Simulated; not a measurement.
## Property card for MnNi

MnNi:
```yaml
crystal:
  lattice:
    - [3.52753, 0.00000, 0.00000]
    - [0.00000, 3.52753, 0.00000]
    - [0.00000, 0.00000, 3.55045]
  atoms:
    - { symbol: Mn, position: [0.00000, 0.00000, 0.00000] }
    - { symbol: Mn, position: [0.50000, 0.50000, 0.00000] }
    - { symbol: Ni, position: [0.50000, 0.00000, 0.50000] }
    - { symbol: Ni, position: [0.00000, 0.50000, 0.50000] }
```
The run is spin-polarised; directions of the spins, atom by atom: ↑ ↓ 0 0.

Space group P4/mmm (No. 123), L1₀ or tetragonal B2; conventional cell a = b = 2.494 Å, c = 3.550 Å, α = β = γ = 90.00°.

Method: DFT-PBEsol with PAW potentials. The cell and atoms are relaxed at this level. Other levels are named where they apply.

**Cell and energy**

```yaml
volume_per_atom: 11.04 Å³
density: 8.54 g/cm³
Formation energy from the elements (no fitted shifts): -99 meV/atom
```

**Electronic structure**

```yaml
electronic_character: metallic (no gap)
Density of states at the Fermi level: 0.19 states/eV per atom (mean over ±0.08 eV)
```

**Magnetism**

```yaml
magnetic_order: antiferromagnetic
net_moment: 0.00 μB per atom
```

**Mechanics**

```yaml
Bulk modulus (Birch–Murnaghan fit): 182 GPa
Pressure derivative B′: 4.9
```

Measured values beside these (the calculation is for a static lattice, so differences also hold thermal and zero-point effects unless the basis says static lattice):

```tsv
quantity	measured	PBEsol	basis and source
ΔH_f (eV/atom)	-0.26	-0.10	room temperature; 298 K; phase assumed; as given in Amanda Wang, Ryan Kingsbury, Matthew McDermott et al., Scientific Reports (2021), doi:10.1038/s41598-021-94550-5
```

Its axis ratio c/a = 1.42 departs by over 6 % from that of the usual cell of this phase: another minimum, or an error of the functional. The cell was relaxed with PBEsol under the symmetry of its start, as lowered by the spin order; its stability against distortions is not shown here. Magnetic state: antiferromagnetic, chosen from 5 collinear starts compared on coarse meshes (ties went to the first, and starts can fall back to one state), not a proven ground state. Point labels and valley counts follow the cell and symmetry of the run, lower than the named group. Axis ratios of metals converge slowly with the k-mesh, so a and c are less sure than the volume. The references are the lowest solids computed at this level, not always the standard phases.

Potentials: the later of the program's two PAW sets.
